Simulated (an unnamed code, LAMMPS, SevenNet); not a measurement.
Bulk modulus of rock-salt BaO: levels of theory against measurement

Reference value: 74.1 GPa (measured, 300 K, not corrected to a static lattice; as tabulated in Santana et al. (2016), arXiv:1608.06321).

Task: What do ionic model bush1994, ionic model lewis1985b, ionic model lewis1985c, SevenNet-l3i5, LDA, PBE, PBE+SOC, PBEsol, PBEsol+SOC, HSE06, PBE0, Hartree–Fock give, and how far is each from the reference?

Result: 
```json
[
 {"level (code)": "ionic model bush1994 (shell model, LAMMPS)", "value (GPa)": "106", "cell (Å³/atom)": "20.74", "difference (%)": "+43"},
 {"level (code)": "ionic model lewis1985b (shell model, LAMMPS)", "value (GPa)": "78.6", "cell (Å³/atom)": "20.94", "difference (%)": "+6.1"},
 {"level (code)": "ionic model lewis1985c (shell model, LAMMPS)", "value (GPa)": "77.4", "cell (Å³/atom)": "21.11", "difference (%)": "+4.5"},
 {"level (code)": "SevenNet-l3i5", "value (GPa)": "68.9", "cell (Å³/atom)": "22.09", "difference (%)": "-7.0"},
 {"level (code)": "LDA (unnamed code)", "value (GPa)": "85.9", "cell (Å³/atom)": "20.06", "difference (%)": "+15.9"},
 {"level (code)": "PBE (unnamed code)", "value (GPa)": "69.1", "cell (Å³/atom)": "21.65", "difference (%)": "-6.7"},
 {"level (code)": "PBE+SOC (unnamed code)", "value (GPa)": "69.1", "cell (Å³/atom)": "21.64", "difference (%)": "-6.7"},
 {"level (code)": "PBEsol (unnamed code)", "value (GPa)": "77.8", "cell (Å³/atom)": "20.68", "difference (%)": "+5.0"},
 {"level (code)": "PBEsol+SOC (unnamed code)", "value (GPa)": "77.8", "cell (Å³/atom)": "20.68", "difference (%)": "+5.0"},
 {"level (code)": "HSE06 (unnamed code)", "value (GPa)": "75.4", "cell (Å³/atom)": "21.16", "difference (%)": "+1.8"},
 {"level (code)": "PBE0 (unnamed code)", "value (GPa)": "75.9", "cell (Å³/atom)": "21.15", "difference (%)": "+2.4"},
 {"level (code)": "Hartree–Fock (unnamed code)", "value (GPa)": "72.6", "cell (Å³/atom)": "22.38", "difference (%)": "-2.0"}
]
```

Leaving aside ionic model bush1994 (such potentials are often fitted to it), ionic model lewis1985b (such potentials are often fitted to it), ionic model lewis1985c (such potentials are often fitted to it): The reference is not for a static lattice or low temperature, so close values are not ranked against it.

The reference isn't brought to a static lattice, while the calculations are for one, so the differences are not the levels' errors alone. A static lattice is as a rule stiffer than a warm one, by over a tenth in soft solids.  Each level is taken at its own relaxed cell. Cutoffs and k meshes differ between the levels. The unnamed code's density-functional and Hartree–Fock values are scalar-relativistic unless marked +SOC, with PAW data made under PBE.

Empirical potentials (ionic model bush1994, ionic model lewis1985b, ionic model lewis1985c) are fitted to chosen data: where that held the value shown, agreement is built in, and what lay outside the fit can be far off. Machine-learned potentials (SevenNet-l3i5) are trained on DFT data: a solid inside that data is no test of them.

Differences are worked out from the printed values.

The unnamed code is an electronic-structure program.
